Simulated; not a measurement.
**SiP₂ (singlet): one geometry, many settings**

Aim: run SiP₂ (singlet) at one geometry under a spread of methods and options, and see what each costs and gives.

Program: an electronic-structure code, Gaussian basis. Level of theory: the settings change from run to run. These are calculated values, not measurements.

14 further runs of the same task are left out: 9 that didn't finish, 5 set aside as unsound or not needed.

### 1 The geometry

The geometry is a PBE0/def2-TZVP stationary point (not a proven minimum).

3 atoms, charge 0, spin multiplicity 1.

Atoms are counted from 1 here; the program's logs count them from 0.

Bond lengths: P1–Si2 2.037 Å, Si2–P3 2.037 Å. Angles: P1–Si2–P3 180.0°.

### 2 HF/STO-3G

File in.yaml:

```yaml
crystal:
  periodic: [false, false, false]
  atoms:
    - {symbol: P, position_ang: [0.000000, 0.000000, 2.037300]}
    - {symbol: Si, position_ang: [0.000000, 0.000000, 0.000000]}
    - {symbol: P, position_ang: [0.000000, 0.000000, -2.037300]}
basis:
  gaussian: {orbitals: STO-3G}
magnetization: {spin_polarized: true, initial_magnetization: 0}
hamiltonian: {xc: hf}
output: {forces: true, orbitals: {seedname: orbitals}}
```

Launch:

```console
$ dft run in.yaml --threads 1 --pin off --events-out ev --progress --plain --max-ram 2393MiB
```

What it wrote:

```text
Functional definition: HF
  name "HF"
  cite "Fock, Z. Phys. 61, 126 (1930) doi:10.1007/BF01340294"
  parent pbe
  exchange = exact_x
  correlation = 0
283 factors; integrals over basis functions are off by at most 8.7e-6 eV
mean field evaluation 1: about -26099.6856 eV, gradient 1.3e1 eV
mean field evaluation 2: about -26099.6983 eV, gradient 1.3e1 eV
mean field evaluation 4: about -26101.4687 eV, gradient 1.8e0 eV
mean field evaluation 8: about -26101.6099 eV, gradient 4.5e-3 eV
mean field evaluation 16: about -26101.6068 eV, gradient 1.9e-1 eV
mean field evaluation 32: about -26102.5529 eV, gradient 2.0e0 eV
mean field evaluation 64: about -26103.5274 eV, gradient 8.7e-1 eV
mean field evaluation 96: about -26103.5660 eV, gradient 4.4e-3 eV
mean field evaluation 128: about -26102.7053 eV, gradient 2.3e0 eV
mean field evaluation 160: about -26101.6099 eV, gradient 3.4e-6 eV
mean field -26103.56298970 eV, -959.2882462411 hartree, gradient 2.0e-5 eV, S^2 2.123723; 11 other end points of the search recorded, 0 dependent functions left out
the calculation of the forces begins
reference -26103.56298970 eV, -959.2882462411 hartree; 22, 22 occupied and 5, 5 virtual orbitals, 283 factors
WARN: the results are in doubt because the forces break the atoms' symmetry
Total energy: -26103.56298970 eV, -959.2882462411 hartree
Atom 0 at     0.000000     0.000000     2.037300 Å, force     0.000000     0.000000     2.336391 eV/Å
Atom 1 at     0.000000     0.000000     0.000000 Å, force     0.000000    -0.000000    -3.153832 eV/Å
Atom 2 at     0.000000     0.000000    -2.037300 Å, force    -0.000000    -0.000000     0.817441 eV/Å
Dipole moment:    -0.000000     0.000000     0.084467 e Å
In doubt: the forces break the atoms' symmetry
```

It took 1.2 s on 1 thread of Arm Neoverse V1, shared host.

From the report: ⟨S²⟩ of the determinant 2.124 (pure singlet: 0.00). The determinant is far from a pure spin state, so its energy mixes those of several spin states (harmless only where they are near-degenerate, as at dissociation). The program marks this result as in doubt; its last lines say why.

### 3 CCSDT on UHF/6-31G

Changes to in.yaml since step 2:

```diff
@@ -7,5 +7,6 @@
 basis:
-  gaussian: {orbitals: STO-3G}
+  gaussian: {orbitals: 6-31G}
 magnetization: {spin_polarized: true, initial_magnetization: 0}
-hamiltonian: {xc: hf}
-output: {forces: true, orbitals: {seedname: orbitals}}
+correlation: {method: ccsdt, electrons: outside_noble_gas}
+accuracy: high
+scf: {lower_state_search: off}
```

Launched as before.

What it wrote:

```text
Functional definition: HF
  name "HF"
  cite "Fock, Z. Phys. 61, 126 (1930) doi:10.1007/BF01340294"
  parent pbe
  exchange = exact_x
  correlation = 0
these checks for a lower state are left out or cut short: stability, starts, cluster_reference, orbital_swaps, neighbouring_geometries, increment
762 factors; integrals over basis functions are off by at most 2.9e-9 eV
mean field evaluation 1: about -26398.2807 eV, gradient 7.4e0 eV
mean field evaluation 2: about -26398.2877 eV, gradient 7.4e0 eV
mean field evaluation 4: about -26399.1167 eV, gradient 1.4e0 eV
mean field evaluation 8: about -26399.1863 eV, gradient 1.2e-2 eV
mean field evaluation 16: about -26399.1863 eV, gradient 2.3e-4 eV
mean field -26399.18628675 eV, -970.1522020268 hartree, gradient 7.6e-9 eV, S^2 0.000000; 0 other end points of the search recorded, 0 dependent functions left out
15 core orbitals not correlated: weight in the atoms' cores, before any rotation towards them, 1.000 or more for the frozen orbitals, at most 0.000 for the correlated occupied ones
reference -26399.18628675 eV, -970.1522020268 hartree; 7, 7 occupied and 17, 17 virtual orbitals, 762 factors
second order -4.37049730 eV of doubles, -0.00000000 eV of singles
cycle   1  -4.46994632 eV  change   -9.9e-2 eV  update   1.7e-1
cycle   2  -4.94045731 eV  change   -4.7e-1 eV  update   8.8e-2
cycle   3  -5.31800747 eV  change   -3.8e-1 eV  update   5.3e-2
cycle   4  -5.31810007 eV  change   -9.3e-5 eV  update   2.1e-2
cycle   5  -5.32183373 eV  change   -3.7e-3 eV  update   1.5e-2
cycle   6  -5.33418143 eV  change   -1.2e-2 eV  update   1.2e-2
cycle   7  -5.34609577 eV  change   -1.2e-2 eV  update   1.1e-2
cycle   8  -5.34856323 eV  change   -2.5e-3 eV  update   1.0e-2
cycle   9  -5.36317825 eV  change   -1.5e-2 eV  update   9.8e-3
cycle  10  -5.36420744 eV  change   -1.0e-3 eV  update   9.1e-3
cycle  11  -5.37514303 eV  change   -1.1e-2 eV  update   8.7e-3
cycle  12  -5.44577215 eV  change   -7.1e-2 eV  update   8.4e-3
cycle  13  -5.44163255 eV  change    4.1e-3 eV  update   3.2e-3
cycle  14  -5.43809186 eV  change    3.5e-3 eV  update   2.1e-3
cycle  15  -5.44547482 eV  change   -7.4e-3 eV  update   1.2e-3
cycle  16  -5.44543062 eV  change    4.4e-5 eV  update   4.9e-4
cycle  17  -5.44458150 eV  change    8.5e-4 eV  update   2.9e-4
cycle  18  -5.44520015 eV  change   -6.2e-4 eV  update   1.6e-4
cycle  19  -5.44515977 eV  change    4.0e-5 eV  update   7.4e-5
cycle  20  -5.44502893 eV  change    1.3e-4 eV  update   4.2e-5
cycle  21  -5.44505746 eV  change   -2.9e-5 eV  update   1.7e-5
cycle  22  -5.44506205 eV  change   -4.6e-6 eV  update   7.9e-6
cycle  23  -5.44507639 eV  change   -1.4e-5 eV  update   4.8e-6
cycle  24  -5.44507721 eV  change   -8.2e-7 eV  update   2.3e-6
cycle  25  -5.44507785 eV  change   -6.4e-7 eV  update   1.0e-6
cycle  26  -5.44507736 eV  change    5.0e-7 eV  update   5.1e-7
cycle  27  -5.44507706 eV  change    3.0e-7 eV  update   2.3e-7
cycle  28  -5.44507679 eV  change    2.7e-7 eV  update   1.1e-7
cycle  29  -5.44507674 eV  change    5.4e-8 eV  update   4.1e-8
cycle  30  -5.44507671 eV  change    2.6e-8 eV  update   2.2e-8
cycle  31  -5.44507675 eV  change   -3.7e-8 eV  update   1.4e-8
cycle  32  -5.44507677 eV  change   -2.1e-8 eV  update   8.6e-9
cycle  33  -5.44507677 eV  change   -4.9e-9 eV  update   4.3e-9
cycle  34  -5.44507678 eV  change   -8.1e-9 eV  update   2.1e-9
cycle  35  -5.44507678 eV  change  -5.6e-10 eV  update   1.0e-9
cycle  36  -5.44507678 eV  change   -2.0e-9 eV  update  5.5e-10
cycle  37  -5.44507678 eV  change  -2.4e-10 eV  update  2.1e-10
WARN: these amplitudes may be one of several solutions (largest doubles amplitude 0.77, level shift 0.00 eV)
Total energy: -26404.63136353 eV, -970.3523049078 hartree
Checks for a lower state left out: stability, starts, cluster_reference, orbital_swaps, neighbouring_geometries, increment
```

Run time: 8 s. Hardware: 1 thread of Arm Neoverse V1, shared host.

From the report: ⟨S²⟩ of the determinant 0.000 (pure singlet: 0.00); correlation -5.4451 eV; T1 0.048; largest double amplitude 0.77. The report flags that the cluster equations may have other roots.

### 4 CCSD/aug-cc-pVDZ

File in.yaml:

```yaml
crystal:
  periodic: [false, false, false]
  atoms:
    - {symbol: P, position_ang: [0.000000, 0.000000, 2.037300]}
    - {symbol: Si, position_ang: [0.000000, 0.000000, 0.000000]}
    - {symbol: P, position_ang: [0.000000, 0.000000, -2.037300]}
basis:
  gaussian: {orbitals: aug-cc-pVDZ, point_charges: [{charge: 0.50, position_ang: [3.132, 0.042, -0.201]}]}
magnetization: {spin_polarized: false}
hamiltonian: {xc: {name: PBE}}
correlation: {method: ccsd, electrons: valence}
scf: {omitted_lower_state_checks: [cluster_reference]}
```

The command is unchanged.

What it wrote:

```text
Functional definition: PBE
  name "PBE"
  cite "Perdew, Burke & Ernzerhof, Phys. Rev. Lett. 77, 3865 (1996) doi:10.1103/PhysRevLett.77.3865"
  parent pbe
  parameter kappa = 0.804
  parameter beta = 0.06672455060314922
  exchange = pbe_x(kappa = kappa, mu = beta*pi^2/3)
  correlation = pbe_c(beta = beta)
these checks for a lower state are left out or cut short: cluster_reference
840 factors; integrals over basis functions are off by at most 6.5e-4 eV
mean field evaluation 1: about -26438.2154 eV, gradient 2.0e1 eV
mean field evaluation 2: about -26438.2138 eV, gradient 2.0e1 eV
mean field evaluation 4: about -26433.7956 eV, gradient 3.4e1 eV
mean field evaluation 8: about -26439.8668 eV, gradient 2.6e0 eV
mean field evaluation 16: about -26439.8985 eV, gradient 1.2e-1 eV
mean field evaluation 32: about -26439.8161 eV, gradient 1.2e0 eV
mean field evaluation 64: about -26439.6502 eV, gradient 2.5e0 eV
mean field -26439.89879848 eV, -971.6483592370 hartree, gradient 1.8e-6 eV, S^2 0.000000; 7 other end points of the search recorded, 0 dependent functions left out; unrestricted orbitals would lower it
15 core orbitals not correlated: weight in the atoms' cores, before any rotation towards them, 1.000 or more for the frozen orbitals, at most 0.000 for the correlated occupied ones
reference -26401.93119454 eV, -970.2530755276 hartree; 7, 7 occupied and 59, 59 virtual orbitals, 840 factors
second order -10.24523061 eV of doubles, -0.52035576 eV of singles
cycle   1  -9.65020501 eV  change    2.4e-1 eV  update   1.5e-1
cycle   2  -10.30509206 eV  change   -6.5e-1 eV  update   6.6e-2
cycle   3  -10.22601389 eV  change    7.9e-2 eV  update   2.8e-2
cycle   4  -10.33324325 eV  change   -1.1e-1 eV  update   1.5e-2
cycle   5  -10.33425751 eV  change   -1.0e-3 eV  update   5.7e-3
cycle   6  -10.33088429 eV  change    3.4e-3 eV  update   3.1e-3
cycle   7  -10.33349706 eV  change   -2.6e-3 eV  update   1.9e-3
cycle   8  -10.33411835 eV  change   -6.2e-4 eV  update   7.8e-4
cycle   9  -10.33326870 eV  change    8.5e-4 eV  update   3.4e-4
cycle  10  -10.33333918 eV  change   -7.0e-5 eV  update   1.0e-4
cycle  11  -10.33338703 eV  change   -4.8e-5 eV  update   4.0e-5
cycle  12  -10.33342052 eV  change   -3.3e-5 eV  update   1.8e-5
cycle  13  -10.33340178 eV  change    1.9e-5 eV  update   6.7e-6
cycle  14  -10.33341312 eV  change   -1.1e-5 eV  update   3.8e-6
cycle  15  -10.33340948 eV  change    3.6e-6 eV  update   1.3e-6
WARN: the results are in doubt because among natural orbitals full CI differs from the method by -0.216 eV
Total energy: -26412.26460402 eV, -970.6328213220 hartree
In doubt: among natural orbitals full CI differs from the method by -0.216 eV
Checks for a lower state left out: cluster_reference
```

It took 12 s on 1 thread of Arm Neoverse V1, shared host; peak memory 0.25 GiB.

From the report: correlation -10.3334 eV; T1 0.019; largest double amplitude 0.20. The orbitals are Kohn-Sham ones, so correlation energy and T1 don't compare with those on Hartree-Fock orbitals. The program marks this result as in doubt; its last lines say why.

### 5 BCCD on RHF/cc-pVDZ

File in.yaml:

```yaml
crystal:
  periodic: [false, false, false]
  atoms:
    - {symbol: P, position_ang: [0.000000, 0.000000, 2.037300]}
    - {symbol: Si, position_ang: [0.000000, 0.000000, 0.000000]}
    - {symbol: P, position_ang: [0.000000, 0.000000, -2.037300]}
basis:
  gaussian: {orbitals: cc-pVDZ}
magnetization: {spin_polarized: false}
correlation: {method: bccd, electrons: valence}
```

Launched as before.

What it wrote:

```text
Functional definition: HF
  name "HF"
  cite "Fock, Z. Phys. 61, 126 (1930) doi:10.1007/BF01340294"
  parent pbe
  exchange = exact_x
  correlation = 0
569 factors; integrals over basis functions are off by at most 7.6e-4 eV
mean field evaluation 1: about -26401.5170 eV, gradient 9.0e0 eV
mean field evaluation 2: about -26401.7920 eV, gradient 9.9e0 eV
mean field evaluation 4: about -26402.5950 eV, gradient 2.2e0 eV
mean field evaluation 8: about -26402.6655 eV, gradient 2.1e-1 eV
mean field evaluation 16: about -26402.6663 eV, gradient 2.0e-6 eV
mean field evaluation 32: about -26402.6663 eV, gradient 1.9e-6 eV
mean field evaluation 64: about -26397.0863 eV, gradient 1.7e1 eV
mean field evaluation 96: about -26398.3584 eV, gradient 1.0e-2 eV
mean field -26402.66625171 eV, -970.2800883804 hartree, gradient 2.0e-6 eV, S^2 0.000000; 2 other end points of the search recorded, 0 dependent functions left out; unrestricted orbitals would lower it
mean field evaluation 128: about -26402.6558 eV, gradient 4.4e-1 eV
mean field evaluation 160: about -26402.8388 eV, gradient 1.1e0 eV
mean field evaluation 192: about -26404.0032 eV, gradient 9.8e-2 eV
mean field evaluation 224: about -26403.9917 eV, gradient 3.6e-1 eV
mean field evaluation 256: about -26401.0199 eV, gradient 1.0e1 eV
mean field evaluation 288: about -26404.0031 eV, gradient 1.1e-1 eV
mean field evaluation 320: about -26403.5720 eV, gradient 1.6e-1 eV
mean field evaluation 352: about -26403.9877 eV, gradient 2.0e-4 eV
unrestricted determinant -26404.00372391 eV, -970.3292395773 hartree, S^2 1.2806
15 core orbitals not correlated: weight in the atoms' cores, before any rotation towards them, 1.000 or more for the frozen orbitals, at most 0.000 for the correlated occupied ones
reference -26402.66625171 eV, -970.2800883804 hartree; 7, 7 occupied and 32, 32 virtual orbitals, 569 factors
second order -8.29096283 eV of doubles, -0.00000000 eV of singles
cycle   1  -8.65210053 eV  change   -3.6e-1 eV  update   1.5e-1
cycle   2  -9.08515945 eV  change   -4.3e-1 eV  update   5.6e-2
cycle   3  -9.18418196 eV  change   -9.9e-2 eV  update   3.8e-2
cycle   4  -9.14782954 eV  change    3.6e-2 eV  update   1.4e-2
cycle   5  -9.13819156 eV  change    9.6e-3 eV  update   7.7e-3
cycle   6  -9.13860456 eV  change   -4.1e-4 eV  update   3.9e-3
cycle   7  -9.13973182 eV  change   -1.1e-3 eV  update   2.4e-3
cycle   8  -9.14263227 eV  change   -2.9e-3 eV  update   1.4e-3
cycle   9  -9.14353634 eV  change   -9.0e-4 eV  update   5.3e-4
cycle  10  -9.14329279 eV  change    2.4e-4 eV  update   2.1e-4
cycle  11  -9.14339823 eV  change   -1.1e-4 eV  update   8.4e-5
cycle  12  -9.14333064 eV  change    6.8e-5 eV  update   3.1e-5
cycle  13  -9.14337290 eV  change   -4.2e-5 eV  update   1.1e-5
cycle  14  -9.14336863 eV  change    4.3e-6 eV  update   3.1e-6
WARN: the results are in doubt because among natural orbitals full CI differs from the method by -0.233 eV
Total energy: -26411.80962034 eV, -970.6161009799 hartree
In doubt: among natural orbitals full CI differs from the method by -0.233 eV
```

Run time: 7 s. Hardware: 1 thread of Arm Neoverse V1, shared host.

From the report: correlation -9.1434 eV; largest double amplitude 0.20. The program marks this result as in doubt; its last lines say why.

### 6 CCSD on RHF/cc-pVDZ

Changes to in.yaml since step 5:

```diff
@@ -7,4 +7,5 @@
 basis:
-  gaussian: {orbitals: cc-pVDZ}
+  gaussian: {orbitals: cc-pVDZ, point_charges: [{charge: -1.00, position_ang: [3.117, 0.044, -0.500]}]}
 magnetization: {spin_polarized: false}
-correlation: {method: bccd, electrons: valence}
+correlation: {method: ccsd, electrons: valence}
+output: {forces: true}
```

Launched as before.

What it wrote:

```text
Functional definition: HF
  name "HF"
  cite "Fock, Z. Phys. 61, 126 (1930) doi:10.1007/BF01340294"
  parent pbe
  exchange = exact_x
  correlation = 0
569 factors; integrals over basis functions are off by at most 7.6e-4 eV
mean field evaluation 1: about -26401.6227 eV, gradient 1.5e1 eV
mean field evaluation 2: about -26401.8701 eV, gradient 1.5e1 eV
mean field evaluation 4: about -26403.1507 eV, gradient 3.3e0 eV
mean field evaluation 8: about -26403.2704 eV, gradient 5.5e-1 eV
mean field evaluation 16: about -26403.2764 eV, gradient 1.1e-4 eV
mean field evaluation 32: about -26403.2556 eV, gradient 1.2e0 eV
mean field evaluation 64: about -26403.2795 eV, gradient 1.9e-1 eV
mean field evaluation 96: about -26399.4764 eV, gradient 9.7e-3 eV
mean field evaluation 128: about -26399.4747 eV, gradient 4.4e-1 eV
mean field evaluation 160: about -26403.2764 eV, gradient 6.0e-3 eV
mean field evaluation 192: about -26399.4755 eV, gradient 7.2e-1 eV
mean field -26403.27638063 eV, -970.3025102048 hartree, gradient 4.1e-6 eV, S^2 0.000000; 5 other end points of the search recorded, 0 dependent functions left out; unrestricted orbitals would lower it
mean field evaluation 224: about -26404.6073 eV, gradient 2.6e-1 eV
mean field evaluation 256: about -26403.1644 eV, gradient 2.9e-1 eV
mean field evaluation 288: about -26403.5178 eV, gradient 1.5e0 eV
mean field evaluation 320: about -26404.6226 eV, gradient 3.3e-3 eV
mean field evaluation 352: about -26404.6226 eV, gradient 3.3e-3 eV
mean field evaluation 384: about -26404.4014 eV, gradient 1.5e0 eV
mean field evaluation 416: about -26404.6226 eV, gradient 5.0e-3 eV
mean field evaluation 448: about -26404.6150 eV, gradient 2.1e-1 eV
mean field evaluation 480: about -26403.6789 eV, gradient 5.0e0 eV
mean field evaluation 512: about -26404.4843 eV, gradient 2.5e-1 eV
mean field evaluation 544: about -26404.5699 eV, gradient 7.5e-1 eV
mean field evaluation 576: about -26404.6212 eV, gradient 5.6e-2 eV
mean field evaluation 608: about -26403.2760 eV, gradient 1.2e-1 eV
mean field evaluation 640: about -26403.2764 eV, gradient 2.8e-2 eV
determinant -26403.27638063 eV, -970.3025102048 hartree, with singles and doubles -26412.50669227 eV, -970.6417179007 hartree
determinant -26402.98710519 eV, -970.2918795283 hartree, with singles and doubles -26412.13269682 eV, -970.6279738217 hartree
determinant -26403.27638063 eV, -970.3025102048 hartree, with singles and doubles -26412.50852671 eV, -970.6417853152 hartree
determinant -26402.98710519 eV, -970.2918795283 hartree, with singles and doubles -26412.13737375 eV, -970.6281456957 hartree
unrestricted determinant -26404.62263410 eV, -970.3519841070 hartree, S^2 1.1356
15 core orbitals not correlated: weight in the atoms' cores, before any rotation towards them, 1.000 or more for the frozen orbitals, at most 0.000 for the correlated occupied ones
reference -26403.27638063 eV, -970.3025102048 hartree; 7, 7 occupied and 32, 32 virtual orbitals, 569 factors
second order -8.35165960 eV of doubles, -0.00000000 eV of singles
cycle   1  -8.59215377 eV  change   -2.6e-1 eV  update   1.6e-1
cycle   2  -9.04535765 eV  change   -4.5e-1 eV  update   6.5e-2
cycle   3  -9.22211008 eV  change   -1.8e-1 eV  update   4.3e-2
cycle   4  -9.23171052 eV  change   -9.6e-3 eV  update   1.6e-2
cycle   5  -9.23031163 eV  change    1.4e-3 eV  update   1.0e-2
cycle   6  -9.22972504 eV  change    5.9e-4 eV  update   4.3e-3
cycle   7  -9.23024550 eV  change   -5.2e-4 eV  update   2.6e-3
cycle   8  -9.23224514 eV  change   -2.0e-3 eV  update   1.3e-3
cycle   9  -9.23218685 eV  change    5.8e-5 eV  update   4.1e-4
cycle  10  -9.23207513 eV  change    1.1e-4 eV  update   1.7e-4
cycle  11  -9.23212474 eV  change   -5.0e-5 eV  update   6.9e-5
cycle  12  -9.23212290 eV  change    1.8e-6 eV  update   3.4e-5
cycle  13  -9.23214610 eV  change   -2.3e-5 eV  update   1.8e-5
cycle  14  -9.23214607 eV  change    3.0e-8 eV  update   9.4e-6
cycle  15  -9.23214047 eV  change    5.6e-6 eV  update   6.2e-6
cycle  16  -9.23214324 eV  change   -2.8e-6 eV  update   2.7e-6
cycle  17  -9.23214448 eV  change   -1.2e-6 eV  update   1.2e-6
cycle  18  -9.23214479 eV  change   -3.1e-7 eV  update   4.4e-7
cycle  19  -9.23214507 eV  change   -2.8e-7 eV  update   2.3e-7
cycle  20  -9.23214478 eV  change    2.9e-7 eV  update   1.2e-7
WARN: the results are in doubt because among natural orbitals full CI differs from the method by -0.193 eV
the calculation of the forces begins
Total energy: -26412.50852541 eV, -970.6417852676 hartree
Atom 0 at     0.000000     0.000000     2.037300 Å, force    -0.167138    -0.002359     0.549115 eV/Å
Atom 1 at     0.000000     0.000000     0.000000 Å, force     0.819651     0.011570     0.242195 eV/Å
Atom 2 at     0.000000     0.000000    -2.037300 Å, force    -0.008020    -0.000113    -0.790693 eV/Å
Dipole moment:     0.400553     0.005654    -0.219188 e Å
In doubt: among natural orbitals full CI differs from the method by -0.193 eV
```

Wall time 16 s (1 thread of Arm Neoverse V1, shared host).

From the report: correlation -9.2321 eV; T1 0.044; largest double amplitude 0.23. Mind the lines of doubt at the end of the log.

(Continued in part 2 of 2.)
